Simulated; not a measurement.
# B2H2 (triplet): one geometry, many settings at scale of all distances = 1.100

Aim: run B2H2 (triplet) at one geometry under a spread of methods and options, and see what each costs and gives.

Computed with an electronic-structure code, Gaussian basis. Level: the settings change from run to run.

11 further runs of the same task are left out: 2 for a mislabelled method, 5 that didn't finish, 4 set aside as unsound or not needed.

**1. What is computed**

The geometry derives from a PBE0/def2-TZVP stationary point (not a proven minimum). All distances are scaled together.

4 atoms, charge 0, spin multiplicity 3.

Atoms are counted from 1 here; the program's logs count them from 0.

Bond lengths: B1–B2 1.744 Å, B1–H3 1.317 Å, B1–H4 1.317 Å. Angles: B2–B1–H3 118.9°, B2–B1–H4 118.9°, H3–B1–H4 122.2°.

**2. HF/6-31G**

in.yaml

```yaml
crystal:
  periodic: [false, false, false]
  atoms:
    - {symbol: B, position_ang: [0.000000, 0.000000, 0.743191]}
    - {symbol: B, position_ang: [0.000000, 0.000000, -1.000399]}
    - {symbol: H, position_ang: [0.000000, 1.152655, 1.379389]}
    - {symbol: H, position_ang: [0.000000, -1.152655, 1.379389]}
basis:
  gaussian: {orbitals: 6-31G}
magnetization: {spin_polarized: true, initial_magnetization: 2}
hamiltonian: {xc: hf}
output: {forces: true, orbitals: {seedname: orbitals}}
```

The run is started by

```bash
$ dft run in.yaml --threads 1 --pin off --events-out ev --progress --plain --max-ram 2393MiB
```

Standard output:

```text
Functional definition: HF
  name "HF"
  cite "Fock, Z. Phys. 61, 126 (1930) doi:10.1007/BF01340294"
  parent pbe
  exchange = exact_x
  correlation = 0
316 factors; integrals over basis functions are off by at most 3.1e-4 eV
mean field evaluation 1: about -1368.3888 eV, gradient 9.4e0 eV
mean field evaluation 2: about -1368.3891 eV, gradient 9.4e0 eV
mean field evaluation 4: about -1369.8312 eV, gradient 2.2e0 eV
mean field evaluation 8: about -1370.1645 eV, gradient 1.5e-1 eV
mean field evaluation 16: about -1369.6993 eV, gradient 1.2e0 eV
mean field evaluation 32: about -1369.1499 eV, gradient 6.9e-3 eV
mean field -1370.16549042 eV, -50.3526530416 hartree, gradient 1.7e-5 eV, S^2 2.002693; 0 other end points of the search recorded, 0 dependent functions left out
the calculation of the forces begins
reference -1370.16549042 eV, -50.3526530416 hartree; 7, 5 occupied and 15, 17 virtual orbitals, 316 factors
Total energy: -1370.16549042 eV, -50.3526530416 hartree
Atom 0 at     0.000000     0.000000     0.743191 Å, force    -0.000000     0.000000    -0.121477 eV/Å
Atom 1 at     0.000000     0.000000    -1.000399 Å, force     0.000000    -0.000000     2.362612 eV/Å
Atom 2 at     0.000000     1.152655     1.379389 Å, force     0.000000    -2.207940    -1.120567 eV/Å
Atom 3 at     0.000000    -1.152655     1.379389 Å, force     0.000000     2.207940    -1.120567 eV/Å
Dipole moment:    -0.000000    -0.000000    -0.125011 e Å
```

It took 0.15 s on 1 thread of Arm Neoverse V2, shared host.

From the report: ⟨S²⟩ of the determinant 2.003 (pure triplet: 2.00).

**3. HF/cc-pVDZ**

Edit in.yaml of step 2 so:

```diff
@@ -8,3 +8,3 @@
 basis:
-  gaussian: {orbitals: 6-31G}
+  gaussian: {orbitals: cc-pVDZ}
 magnetization: {spin_polarized: true, initial_magnetization: 2}
```

The command is unchanged.

Standard output:

```text
Functional definition: HF
  name "HF"
  cite "Fock, Z. Phys. 61, 126 (1930) doi:10.1007/BF01340294"
  parent pbe
  exchange = exact_x
  correlation = 0
350 factors; integrals over basis functions are off by at most 9.7e-4 eV
mean field evaluation 1: about -1368.8891 eV, gradient 1.0e1 eV
mean field evaluation 2: about -1368.8903 eV, gradient 1.0e1 eV
mean field evaluation 4: about -1370.4555 eV, gradient 2.1e0 eV
mean field evaluation 8: about -1370.7714 eV, gradient 1.5e-1 eV
mean field evaluation 16: about -1368.8091 eV, gradient 9.7e0 eV
mean field evaluation 32: about -1369.6432 eV, gradient 1.9e0 eV
mean field -1370.77232130 eV, -50.3749536650 hartree, gradient 9.6e-6 eV, S^2 2.004790; 3 other end points of the search recorded, 0 dependent functions left out
the calculation of the forces begins
reference -1370.77232130 eV, -50.3749536650 hartree; 7, 5 occupied and 31, 33 virtual orbitals, 350 factors
Total energy: -1370.77232130 eV, -50.3749536650 hartree
Atom 0 at     0.000000     0.000000     0.743191 Å, force    -0.000000     0.000000    -0.049100 eV/Å
Atom 1 at     0.000000     0.000000    -1.000399 Å, force     0.000000     0.000000     2.211621 eV/Å
Atom 2 at     0.000000     1.152655     1.379389 Å, force    -0.000000    -2.050125    -1.081261 eV/Å
Atom 3 at     0.000000    -1.152655     1.379389 Å, force     0.000000     2.050125    -1.081261 eV/Å
Dipole moment:     0.000000    -0.000000    -0.102529 e Å
```

It took 0.24 s on 1 thread of Arm Neoverse V2, shared host.

From the report: ⟨S²⟩ of the determinant 2.005 (pure triplet: 2.00).

**4. BCCD on UHF/6-31G**

Edit in.yaml of step 3 so:

```diff
@@ -8,5 +8,5 @@
 basis:
-  gaussian: {orbitals: cc-pVDZ}
+  gaussian: {orbitals: 6-31G}
 magnetization: {spin_polarized: true, initial_magnetization: 2}
-hamiltonian: {xc: hf}
-output: {forces: true, orbitals: {seedname: orbitals}}
+correlation: {method: bccd, electrons: all}
+scf: {lower_state_search: full}
```

The command is unchanged.

Standard output:

```text
Functional definition: HF
  name "HF"
  cite "Fock, Z. Phys. 61, 126 (1930) doi:10.1007/BF01340294"
  parent pbe
  exchange = exact_x
  correlation = 0
316 factors; integrals over basis functions are off by at most 3.1e-4 eV
mean field evaluation 1: about -1368.3888 eV, gradient 9.4e0 eV
mean field evaluation 2: about -1368.3891 eV, gradient 9.4e0 eV
mean field evaluation 4: about -1369.8312 eV, gradient 2.2e0 eV
mean field evaluation 8: about -1370.1645 eV, gradient 1.5e-1 eV
mean field evaluation 16: about -1369.8311 eV, gradient 2.2e0 eV
mean field evaluation 32: about -1368.8694 eV, gradient 4.3e0 eV
mean field evaluation 64: about -1364.6903 eV, gradient 2.0e-5 eV
mean field evaluation 96: about -1367.4012 eV, gradient 1.5e-2 eV
mean field evaluation 128: about -1367.1702 eV, gradient 7.6e0 eV
mean field -1370.16549042 eV, -50.3526530416 hartree, gradient 6.1e-6 eV, S^2 2.002693; 7 other end points of the search recorded, 0 dependent functions left out
determinant -1370.16549042 eV, -50.3526530416 hartree, with singles and doubles -1373.09230695 eV, -50.4602115652 hartree
determinant -1369.14994750 eV, -50.3153325276 hartree, with singles and doubles -1371.74127525 eV, -50.4105620656 hartree
determinant -1367.40122362 eV, -50.2510681101 hartree, with singles and doubles -1370.28718735 eV, -50.3571253210 hartree
reference -1370.16549042 eV, -50.3526530416 hartree; 7, 5 occupied and 15, 17 virtual orbitals, 316 factors
second order -2.15103859 eV of doubles, -0.00000000 eV of singles
cycle   1  -2.92867650 eV  change   -1.9e-3 eV  update   1.0e-2
cycle   2  -2.92330580 eV  change    5.4e-3 eV  update   4.5e-3
cycle   3  -2.92093900 eV  change    2.4e-3 eV  update   2.8e-3
cycle   4  -2.92203118 eV  change   -1.1e-3 eV  update   1.3e-3
cycle   5  -2.92307293 eV  change   -1.0e-3 eV  update   5.1e-4
cycle   6  -2.92336298 eV  change   -2.9e-4 eV  update   1.5e-4
cycle   7  -2.92343746 eV  change   -7.4e-5 eV  update   5.7e-5
cycle   8  -2.92344479 eV  change   -7.3e-6 eV  update   1.8e-5
cycle   9  -2.92344207 eV  change    2.7e-6 eV  update   6.0e-6
Total energy: -1373.08893249 eV, -50.4600875560 hartree
```

Wall time 0.54 s (1 thread of Arm Neoverse V2, shared host).

From the report: ⟨S²⟩ of the determinant 2.003 (pure triplet: 2.00); correlation -2.9234 eV; largest double amplitude 0.08.

**5. BCCD(T) on ROHF/STO-3G**

Edit in.yaml of step 4 so:

```diff
@@ -8,5 +8,4 @@
 basis:
-  gaussian: {orbitals: 6-31G}
-magnetization: {spin_polarized: true, initial_magnetization: 2}
-correlation: {method: bccd, electrons: all}
-scf: {lower_state_search: full}
+  gaussian: {orbitals: STO-3G}
+magnetization: {spin_polarized: false, initial_magnetization: 2}
+correlation: {method: bccd_t, electrons: outside_noble_gas}
```

The command is unchanged.

Standard output:

```text
Functional definition: HF
  name "HF"
  cite "Fock, Z. Phys. 61, 126 (1930) doi:10.1007/BF01340294"
  parent pbe
  exchange = exact_x
  correlation = 0
153 factors; integrals over basis functions are off by at most 1.8e-4 eV
mean field evaluation 1: about -1349.9260 eV, gradient 1.1e1 eV
mean field evaluation 2: about -1349.9361 eV, gradient 1.1e1 eV
mean field evaluation 4: about -1351.6301 eV, gradient 2.5e0 eV
mean field evaluation 8: about -1351.9994 eV, gradient 1.2e-1 eV
mean field evaluation 16: about -1351.6374 eV, gradient 2.5e0 eV
mean field evaluation 32: about -1351.5354 eV, gradient 1.0e0 eV
mean field evaluation 64: about -1351.0673 eV, gradient 7.4e-4 eV
mean field evaluation 96: about -1347.8903 eV, gradient 5.3e-4 eV
mean field evaluation 128: about -1347.8917 eV, gradient 1.0e-1 eV
mean field -1351.99736812 eV, -49.6849868616 hartree, gradient 2.3e-6 eV, S^2 2.000000; 7 other end points of the search recorded, 0 dependent functions left out
mean field evaluation 160: about -1351.9160 eV, gradient 8.2e-1 eV
determinant -1351.99736812 eV, -49.6849868616 hartree, with singles and doubles -1354.33389440 eV, -49.7708526186 hartree
determinant -1351.06731661 eV, -49.6508080990 hartree, with singles and doubles -1352.99327648 eV, -49.7215858189 hartree
2 core orbitals not correlated: weight in the atoms' cores, before any rotation towards them, 1.000 or more for the frozen orbitals, at most 0.000 for the correlated occupied ones
reference -1351.99736812 eV, -49.6849868616 hartree; 5, 3 occupied and 5, 7 virtual orbitals, 153 factors
second order -1.49415166 eV of doubles, -0.00180062 eV of singles
cycle   1  -2.34501050 eV  change   -8.5e-3 eV  update   1.4e-2
cycle   2  -2.33589538 eV  change    9.1e-3 eV  update   5.6e-3
cycle   3  -2.33243184 eV  change    3.5e-3 eV  update   3.3e-3
cycle   4  -2.33412431 eV  change   -1.7e-3 eV  update   1.4e-3
cycle   5  -2.33558975 eV  change   -1.5e-3 eV  update   6.0e-4
cycle   6  -2.33607224 eV  change   -4.8e-4 eV  update   2.2e-4
cycle   7  -2.33624011 eV  change   -1.7e-4 eV  update   8.4e-5
cycle   8  -2.33623416 eV  change    6.0e-6 eV  update   2.4e-5
cycle   9  -2.33623029 eV  change    3.9e-6 eV  update   6.5e-6
perturbative correction -0.04341650 eV, -0.0015955270 hartree
Total energy: -1354.37701491 eV, -49.7724372682 hartree
```

Run time: 0.33 s. Hardware: 1 thread of Arm Neoverse V2, shared host.

From the report: correlation -2.3796 eV; largest double amplitude 0.10.

**6. CCSD(T) on ROHF/6-31++G****

Edit in.yaml of step 5 so:

```diff
@@ -8,4 +8,5 @@
 basis:
-  gaussian: {orbitals: STO-3G}
+  gaussian: {orbitals: "6-31++G**"}
 magnetization: {spin_polarized: false, initial_magnetization: 2}
-correlation: {method: bccd_t, electrons: outside_noble_gas}
+correlation: {method: ccsd_t, electrons: valence}
+output: {forces: true}
```

Same command.

Standard output:

```text
Functional definition: HF
  name "HF"
  cite "Fock, Z. Phys. 61, 126 (1930) doi:10.1007/BF01340294"
  parent pbe
  exchange = exact_x
  correlation = 0
444 factors; integrals over basis functions are off by at most 1.3e-3 eV
mean field evaluation 1: about -1368.6287 eV, gradient 1.2e1 eV
mean field evaluation 2: about -1368.6339 eV, gradient 1.2e1 eV
mean field evaluation 4: about -1370.2965 eV, gradient 2.7e0 eV
mean field evaluation 8: about -1370.6471 eV, gradient 1.1e-1 eV
mean field evaluation 16: about -1370.2908 eV, gradient 2.7e0 eV
mean field evaluation 32: about -1369.6679 eV, gradient 1.5e-4 eV
mean field evaluation 64: about -1367.0728 eV, gradient 5.3e0 eV
mean field evaluation 96: about -1370.6251 eV, gradient 1.2e0 eV
mean field -1370.64755468 eV, -50.3703685763 hartree, gradient 4.2e-6 eV, S^2 2.000000; 5 other end points of the search recorded, 0 dependent functions left out
mean field evaluation 128: about -1370.0025 eV, gradient 4.7e0 eV
determinant -1370.64755468 eV, -50.3703685763 hartree, with singles and doubles -1374.84408715 eV, -50.5245883000 hartree
determinant -1369.66788040 eV, -50.3343662104 hartree, with singles and doubles -1373.58930412 eV, -50.4784758741 hartree
determinant -1367.40410495 eV, -50.2511739970 hartree, with singles and doubles -1372.14922733 eV, -50.4255540280 hartree
2 core orbitals not correlated: weight in the atoms' cores, before any rotation towards them, 1.000 or more for the frozen orbitals, at most 0.000 for the correlated occupied ones
reference -1370.64755468 eV, -50.3703685763 hartree; 5, 3 occupied and 43, 45 virtual orbitals, 444 factors
second order -3.31481288 eV of doubles, -0.02687826 eV of singles
cycle   1  -4.16762895 eV  change   -2.1e-1 eV  update   2.6e-2
cycle   2  -4.18387860 eV  change   -1.6e-2 eV  update   1.0e-2
cycle   3  -4.19408899 eV  change   -1.0e-2 eV  update   5.0e-3
cycle   4  -4.19972824 eV  change   -5.6e-3 eV  update   2.5e-3
cycle   5  -4.20231780 eV  change   -2.6e-3 eV  update   1.1e-3
cycle   6  -4.20304521 eV  change   -7.3e-4 eV  update   3.1e-4
cycle   7  -4.20319236 eV  change   -1.5e-4 eV  update   9.0e-5
cycle   8  -4.20321276 eV  change   -2.0e-5 eV  update   3.0e-5
cycle   9  -4.20321173 eV  change    1.0e-6 eV  update   1.2e-5
cycle  10  -4.20321254 eV  change   -8.0e-7 eV  update   5.1e-6
cycle  11  -4.20321294 eV  change   -4.0e-7 eV  update   2.2e-6
cycle  12  -4.20321304 eV  change   -1.0e-7 eV  update   8.2e-7
cycle  13  -4.20321319 eV  change   -1.5e-7 eV  update   2.9e-7
perturbative correction -0.14631789 eV, -0.0053770834 hartree
the calculation of the forces begins
Total energy: -1374.99708577 eV, -50.5302108955 hartree
Atom 0 at     0.000000     0.000000     0.743191 Å, force     0.000000     0.000000     0.103029 eV/Å
Atom 1 at     0.000000     0.000000    -1.000399 Å, force    -0.000000    -0.000000     2.254923 eV/Å
Atom 2 at     0.000000     1.152655     1.379389 Å, force     0.000000    -2.002677    -1.178976 eV/Å
Atom 3 at     0.000000    -1.152655     1.379389 Å, force     0.000000     2.002677    -1.178976 eV/Å
Dipole moment:    -0.000000     0.000000    -0.129867 e Å
```

Wall time 3.4 s (1 thread of Arm Neoverse V2, shared host).

From the report: correlation -4.3495 eV; T1 0.041; largest double amplitude 0.04.

**7. The runs in one table**

Where basis and cores are those of an earlier FCI/6-31G run (-1373.1515 eV), and the state is the same kind, the miss against it is given.

```csv
level,correlated,functions,energy (eV),from FCI (meV),time
HF/6-31G,,22,-1370.1655,2986.0,0.15 s
HF/cc-pVDZ,,38,-1370.7723,,0.24 s
BCCD on UHF/6-31G,all,22,-1373.0889,,0.54 s
BCCD(T) on ROHF/STO-3G,outside noble gas,12,-1354.3770,,0.33 s
CCSD(T) on ROHF/6-31++G**,valence,50,-1374.9971,,3.4 s
```

**8. Results**

| quantity | value |
| --- | --- |
| runs | 5 |
| quickest | HF/6-31G, 0.15 s |
| slowest | CCSD(T) on ROHF/6-31++G**, 3.4 s |

**Reading.** Total energies in different bases, with other cores or another treatment of relativity can't be set against each other. CCSD(T) on ROHF/6-31++G** took 23 times as long as HF/6-31G; the jobs differ in more than the method. Hartree-Fock, CASSCF and CASCI lack dynamic correlation by design.
